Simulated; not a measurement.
Task: Ge (diamond, space group No. 227) is relaxed with the unnamed program at the PBE level (PAW). What lattice parameters of the conventional cell result?

Result: a = 5.762 Å.

Task: Is it a metal or does it have a gap at this level?

Result: No gap at this level.

Measured, for comparison: gap (eV) 0.79 [static lattice; as given in Anna Miglio, Véronique Brousseau-Couture, Emile Godbout et al., npj Computational Materials (2020), arXiv:2011.12765] against 0.00; a (Å) 5.644 [static lattice; 0 K; as given in Daniel Mejia-Rodriguez, S. B. Trickey, Physical review. B. (2018), arXiv:1807.09216] against 5.762. The calculation is for a static lattice.

Space group Fd-3m (diamond). Symmetry was held in the PBE relaxation. Spin–orbit coupling is left out.

Potentials: the earlier of the program's two PAW sets.
